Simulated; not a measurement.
# CHAlN+ (triplet): inputs that go wrong

2 inputs are run for CHAlN+ (triplet) as typed; the log has to tell whether the result can be used and what must change.

The runs use an electronic-structure code, Gaussian basis; the settings change from run to run.

17 further runs of the same task are left out: 4 that didn't finish, 13 set aside as unsound or not needed.

## Step 1: What is computed

The geometry is a PBE0/def2-TZVP stationary point (not a proven minimum) of the parent state, kept for this charge and spin.

4 atoms, charge 1, spin multiplicity 3.

Atoms are counted from 1 here; the program's logs count them from 0.

Bond lengths: Al1–C2 2.161 Å, Al1–N3 2.007 Å, C2–N3 1.217 Å, C2–H4 1.095 Å. Angles: C2–Al1–N3 33.7°, Al1–C2–N3 66.2°, Al1–C2–H4 157.1°, N3–C2–H4 136.7°, Al1–N3–C2 80.1°.

## Step 2: Try 1

Contents of in.yaml:

```yaml
crystal:
  periodic: [false, false, false]
  atoms:
    - {symbol: Al, position_ang: [0.000000, 0.105264, 1.006952]}
    - {symbol: C, position_ang: [0.000000, 0.485411, -1.119862]}
    - {symbol: N, position_ang: [0.000000, -0.696891, -0.832779]}
    - {symbol: H, position_ang: [0.000000, 1.082252, -2.038110]}
basis:
  gaussian: {orbitals: STO-3G}
total_charge: 1
correlation: {active_space: {window: {electrons: 4, orbitals: 4}}}
magnetization: {spin_polarized: true, initial_magnetization: 2}
```

Launch:

```sh
$ dft run in.yaml --threads 1 --pin off --events-out ev --progress --plain --max-ram 2393MiB
```

Standard output:

```text
Error: invalid value for `correlation.active_space`: it starts from restricted Hartree–Fock orbitals; set hamiltonian.xc: hf without magnetization.spin_polarized
```

Run time: 0.03 s. Hardware: 1 thread of Arm Neoverse V2, shared host.

Diagnosis: The run was refused. An active space is asked on unrestricted orbitals. To mend it, drop spin_polarized: true.

## Step 3: Try 2

Contents of in.yaml:

```yaml
crystal:
  periodic: [false, false, false]
  atoms:
    - {symbol: Al, position_ang: [0.000000, 0.055706, 0.532879]}
    - {symbol: C, position_ang: [0.000000, 0.256880, -0.592631]}
    - {symbol: N, position_ang: [0.000000, -0.368795, -0.440707]}
    - {symbol: H, position_ang: [0.000000, 0.572728, -1.078568]}
basis:
  gaussian: {orbitals: cc-pVDZ}
total_charge: 1
magnetization: {spin_polarized: true, initial_magnetization: 2}
correlation: {method: ccsd, electrons: outside_noble_gas}
```

The command is unchanged.

Standard output:

```text
Functional definition: HF
  name "HF"
  cite "Fock, Z. Phys. 61, 126 (1930) doi:10.1007/BF01340294"
  parent pbe
  exchange = exact_x
  correlation = 0
494 factors; integrals over basis functions are off by at most 1.6e-4 eV
mean field evaluation 1: about -8953.6509 eV, gradient 7.9e1 eV
mean field evaluation 2: about -8954.4531 eV, gradient 7.8e1 eV
mean field evaluation 4: about -8985.2907 eV, gradient 7.4e0 eV
mean field evaluation 8: about -8985.9334 eV, gradient 5.3e-1 eV
mean field evaluation 16: about -8953.6507 eV, gradient 7.9e1 eV
mean field evaluation 32: about -8984.9750 eV, gradient 2.3e-2 eV
mean field evaluation 64: about -8965.4230 eV, gradient 6.4e1 eV
mean field evaluation 96: about -8977.6078 eV, gradient 1.4e1 eV
mean field evaluation 128: about -8984.9751 eV, gradient 3.0e-3 eV
mean field evaluation 160: about -8984.8171 eV, gradient 9.8e-1 eV
mean field evaluation 192: about -8985.9398 eV, gradient 1.5e-3 eV
mean field evaluation 224: about -8978.1586 eV, gradient 3.9e-1 eV
mean field evaluation 256: about -8977.6788 eV, gradient 5.0e0 eV
mean field evaluation 288: about -8973.2216 eV, gradient 5.6e0 eV
mean field evaluation 320: about -8973.9096 eV, gradient 3.3e0 eV
mean field evaluation 352: about -8970.8115 eV, gradient 9.4e0 eV
mean field evaluation 384: about -8970.6814 eV, gradient 4.2e0 eV
mean field evaluation 416: about -8970.1401 eV, gradient 5.9e0 eV
mean field evaluation 448: about -8984.9751 eV, gradient 4.8e-6 eV
mean field -8985.93980689 eV, -330.2271970143 hartree, gradient 1.9e-6 eV, S^2 2.005808; 6 other end points of the search recorded, 0 dependent functions left out
determinant -8985.93980689 eV, -330.2271970143 hartree, with singles and doubles -8992.12424308 eV, -330.4544708526 hartree
determinant -8984.97507083 eV, -330.1917436181 hartree, with singles and doubles -8991.04123988 eV, -330.4146712190 hartree
7 core orbitals not correlated: weight in the atoms' cores, before any rotation towards them, 0.986 or more for the frozen orbitals, at most 0.008 for the correlated occupied ones
reference -8985.93980689 eV, -330.2271970143 hartree; 7, 5 occupied and 37, 39 virtual orbitals, 494 factors
second order -5.69219766 eV of doubles, -0.00000000 eV of singles
cycle   1  -6.19818570 eV  change   -2.6e-1 eV  update   1.5e-2
cycle   2  -6.21279632 eV  change   -1.5e-2 eV  update   4.6e-3
cycle   3  -6.21479214 eV  change   -2.0e-3 eV  update   1.6e-3
cycle   4  -6.21520765 eV  change   -4.2e-4 eV  update   5.7e-4
cycle   5  -6.21528791 eV  change   -8.0e-5 eV  update   2.0e-4
cycle   6  -6.21531557 eV  change   -2.8e-5 eV  update   7.3e-5
cycle   7  -6.21531576 eV  change   -1.9e-7 eV  update   2.6e-5
cycle   8  -6.21531336 eV  change    2.4e-6 eV  update   9.9e-6
Total energy: -8992.15512025 eV, -330.4556055674 hartree
```

Run time: 2.6 s. Hardware: 1 thread of Arm Neoverse V2, shared host.

**Diagnosis.** The run converged, which proves nothing about the input. The coordinates are scaled by the bohr-ångström factor. The shortest distance is 0.58 Å, against 1.10 Å in the geometry of step 1. Its energy belongs to another geometry. Cure: restore the coordinates in ångström.

## Step 4: How the runs ended

```
try                level      ended                                                   cause    time
  1   CASSCF(4,4)/STO-3G    refused       an active space is asked on unrestricted orbitals  0.03 s
  2  CCSD on UHF/cc-pVDZ  converged  the coordinates are scaled by the bohr-ångström factor   2.6 s
```

1 refused, 1 converged. The input that converges on a wrong geometry or spin is the dangerous one: no error points at it, so geometry and ⟨S²⟩ have to be checked.
